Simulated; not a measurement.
TiN (rock salt, space group No. 225), PBE (plane waves, PAW), all energies at zero smearing, with the estimated change up to a 700 eV cutoff added, with one set of potentials and settings (totals compare only within such a set). Cell of 2 atoms (1 Ti, 1 N): -2887.116 eV.

```csv
element,reference phase,E (eV/atom)
Ti,"P6/mmm, 3 atoms in the cell",-2499.6739
N,"Pa-3, 8 atoms in the cell",-384.0325
```

Formation energy per atom, worked out: (-2887.116 − 1×(-2499.6739) − 1×(-384.0325))/2 = -1.705 eV/atom (-164 kJ per mol of atoms), at 0 K, without zero-point energy or fitted corrections.

Measured, for comparison: ΔH_f (eV/atom) -1.75 [room temperature; 298 K; sources disagree; as given in Rico Friedrich, Stefano Curtarolo, The Journal of Chemical Physics (2024), arXiv:2310.18187] against -1.70. The calculation is for a static lattice.

Space group Fm-3m (rock salt). The cell was relaxed with PBE under the symmetry of its start; phonons on a q-mesh show no instability. The run is not spin-polarised. The references are the lowest solids computed at this level, not always the standard phases (solids in place of the gases).

Potentials: the later of the program's two PAW sets.
